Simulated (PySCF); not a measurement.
# CH4O (methanol): PBE0/def2-TZVP

What is the energy change on altering one bond length of CH4O (methanol) at PBE0/def2-TZVP? 

The calculation is run with PySCF 2.14.0.

1 further run of the same task is left out (set aside as unsound or not needed).

**Measured values to compare with.**

NIST CCCBDB quotes, for the gas: dipole moment 1.7 D.

How close the calculation comes is told below.

## (1) Starting point

The species is CH4O (6 atoms), meant as a singlet with charge 0. As SMILES, `CO`. The shape is that of a PBE0-D4/def2-TZVP optimisation.

Bond lengths: C1–O2 1.409 Å, C1–H3 1.090 Å, C1–H4 1.097 Å, C1–H5 1.097 Å, O2–H6 0.959 Å. Angles: C1–O2–H6 108.5°, O2–C1–H3 107.0°, O2–C1–H4 112.4°, O2–C1–H5 112.4°, H3–C1–H4 108.1°, H3–C1–H5 108.1°, H4–C1–H5 108.6°.

## (2) A single-point energy at PBE0/def2-TZVP

Input file calc.py:

```python
from pyscf import gto, dft

system = gto.Mole()
system.atom = '''
C     -0.167052    -0.391929    -0.520997
O     -0.311805     0.598098     1.946607
H     -1.634046    -1.830011    -0.682002
H      1.660691    -1.291817    -0.905557
H     -0.515328     1.047664    -1.971740
H      0.967729     1.867994     2.133690
'''
system.unit = 'bohr'
system.basis = 'def2-tzvp'
system.max_memory = 1860
system.verbose = 3
system.build()

mf = dft.RKS(system)
mf.xc = 'pbe0'
mf.grids.level = 5
mf.conv_tol = 1e-10
mf.kernel()
if not mf.converged:
    mf = mf.newton().run(mf.mo_coeff, mf.mo_occ)

e_tot = mf.e_tot
print('Final energy', e_tot)
```

The run is started by

```console
$ OMP_NUM_THREADS=1 python calc.py
```

Log:

```text
converged SCF energy = -115.637263129007
Final energy -115.6372631290069
```

Wall time 12 s (1 thread of Intel Xeon at 2.70GHz, shared host); peak memory 0.41 GiB.

## (3) The distorted shape

Input file run.py:

```python
from pyscf import gto, dft

mol = gto.Mole()
mol.atom = '''
C       -0.291520      -0.408990      -0.305399
O       -0.368120       0.114910       1.000401
H       -1.067820      -1.169990      -0.390599
H        0.675680      -0.885190      -0.508899
H       -0.475820       0.352810      -1.073099
H        0.512100       0.988500       1.129100
'''
mol.charge = 0
mol.max_memory = 1860
mol.verbose = 4
mol.basis = 'def2-tzvp'
mol.build()

mf = dft.RKS(mol, xc='pbe0')
mf.grids.level = 5
mf.conv_tol = 1e-10
mf.kernel()
if not mf.converged:
    mf = mf.newton().run(mf.mo_coeff, mf.mo_occ)

etot = mf.e_tot
print('Final energy', etot)
```

The run is started by

```console
$ OMP_NUM_THREADS=1 python run.py
```

Log:

```text
PySCF version 2.14.0

[INPUT] num. atoms = 6
[INPUT] num. electrons = 18
[INPUT] charge = 0
[INPUT] spin (= nelec alpha-beta = 2S) = 0
[INPUT] symmetry False subgroup None
[INPUT] Mole.unit = angstrom
[INPUT] Symbol           X                Y                Z      unit          X                Y                Z       unit  Magmom
[INPUT]  1 C     -0.291520000000  -0.408990000000  -0.305399000000 AA   -0.550892959833  -0.772879087686  -0.577120468716 Bohr   0.0
[INPUT]  2 O     -0.368120000000   0.114910000000   1.000401000000 AA   -0.695645980975   0.217148428974   1.890483904741 Bohr   0.0
[INPUT]  3 H     -1.067820000000  -1.169990000000  -0.390599000000 AA   -2.017887350333  -2.210960668480  -0.738125134529 Bohr   0.0
[INPUT]  4 H      0.675680000000  -0.885190000000  -0.508899000000 AA    1.276850147846  -1.672766668204  -0.961679735065 Bohr   0.0
[INPUT]  5 H     -0.475820000000   0.352810000000  -1.073099000000 AA   -0.899169484591   0.666714274008  -2.027863214545 Bohr   0.0
[INPUT]  6 H      0.512100000000   0.988500000000   1.129100000000 AA    0.967728748390   1.867994274133   2.133689767246 Bohr   0.0

nuclear repulsion = 39.2323084842385
number of shells = 38
number of NR pGTOs = 124
number of NR cGTOs = 86
basis = def2-tzvp
ecp = {}

******** <class 'pyscf.dft.rks.RKS'> ********
method = RKS
initial guess = minao
damping factor = 0
level_shift factor = 0
DIIS = <class 'pyscf.scf.diis.CDIIS'>
diis_start_cycle = 1
diis_space = 8
diis_damp = 0
SCF conv_tol = 1e-10
SCF conv_tol_grad = None
SCF max_cycles = 50
direct_scf = True
direct_scf_tol = 1e-13
XC library pyscf.dft.libxc version 7.0.0
    S. Lehtola, C. Steigemann, M. J.T. Oliveira, and M. A.L. Marques.,  SoftwareX 7, 1–5 (2018)
XC functionals = pbe0
radial grids:
    Treutler-Ahlrichs [JCP 102, 346 (1995); DOI:10.1063/1.469408] (M4) radial grids

becke partition: Becke, JCP 88, 2547 (1988); DOI:10.1063/1.454033
pruning grids: <function nwchem_prune>
grids dens level: 5
symmetrized grids: False
atomic radii adjust function: <function treutler_atomic_radii_adjust>
small_rho_cutoff = 0
Set gradient conv threshold to 1e-05
Initial guess from minao.
tot grids = 180120
init E= -115.483034866182
  HOMO = -0.347393898815472  LUMO = -0.05780680309282  gap/eV = 7.88007
cycle= 1 E= -115.511096632564  delta_E= -0.0281  |g|= 0.621  |ddm|= 1.48
  HOMO = -0.128317149221076  LUMO = 0.0215146115397786  gap/eV = 4.07713
cycle= 2 E= -115.334130889444  delta_E= 0.177  |g|= 1.14  |ddm|=  1.1
  HOMO = -0.282568166983992  LUMO = -0.022821333276859  gap/eV = 7.06807
cycle= 3 E= -115.592937217699  delta_E= -0.259  |g|= 0.044  |ddm|= 0.75
  HOMO = -0.282523306783965  LUMO = -0.0166965298938813  gap/eV = 7.23352
cycle= 4 E= -115.593213533973  delta_E= -0.000276  |g|= 0.0244  |ddm|= 0.0336
  HOMO = -0.281867701631036  LUMO = -0.0167756327354347  gap/eV = 7.21352
cycle= 5 E= -115.593336731272  delta_E= -0.000123  |g|= 0.00619  |ddm|= 0.0152
  HOMO = -0.282610420190899  LUMO = -0.0169640860211686  gap/eV = 7.22860
cycle= 6 E= -115.593345099577  delta_E= -8.37e-06  |g|= 0.00064  |ddm|= 0.00376
  HOMO = -0.282643039718359  LUMO = -0.0169097486623571  gap/eV = 7.23097
cycle= 7 E= -115.593345189599  delta_E= -9e-08  |g|= 0.00012  |ddm|= 0.00055
  HOMO = -0.282660495322439  LUMO = -0.0169304120700318  gap/eV = 7.23088
cycle= 8 E= -115.59334519356  delta_E= -3.96e-09  |g|= 1.99e-05  |ddm|= 0.000107
  HOMO = -0.28265807264604  LUMO = -0.0169283995191876  gap/eV = 7.23087
cycle= 9 E= -115.593345193638  delta_E= -7.87e-11  |g|= 3.02e-06  |ddm|= 1.51e-05
  HOMO = -0.282658409798  LUMO = -0.0169284863268189  gap/eV = 7.23088
Extra cycle  E= -115.59334519364  delta_E= -2.05e-12  |g|= 1.88e-06  |ddm|= 3.59e-06
converged SCF energy = -115.59334519364
Final energy -115.59334519364037
```

Run time: 13 s. Hardware: 1 thread of Intel Xeon at 2.70GHz, shared host; peak memory 0.41 GiB.

## (4) Results

Level: PBE0/def2-TZVP.

| quantity | value |
| --- | --- |
| first shape: total energy | -115.63726 Eh |
| first shape: dipole moment | 1.67 D |
| first shape: HOMO energy | -7.88 eV |
| first shape: LUMO energy | 1.11 eV |
| first shape: HOMO–LUMO gap | 8.99 eV |
| distorted shape: total energy | -115.59335 Eh |
| distorted shape: dipole moment | 1.75 D |
| distorted shape: HOMO energy | -7.69 eV |
| distorted shape: LUMO energy | -0.46 eV |
| distorted shape: HOMO–LUMO gap | 7.23 eV |
| energy change with the O2–H6 bond stretched from 0.959 to 1.247 Å | 1.195 eV |

In words: With the O2–H6 bond stretched from 0.959 to 1.247 Å the energy rises by 1.20 eV (115 kJ/mol). Mulliken charges (first shape) run from -0.46 on O2 to +0.31 on H6; they depend strongly on the basis. Experiment gives 1.70 D for the dipole moment (NIST CCCBDB), so the computed value is 0.03 D (1.6 %) too low.
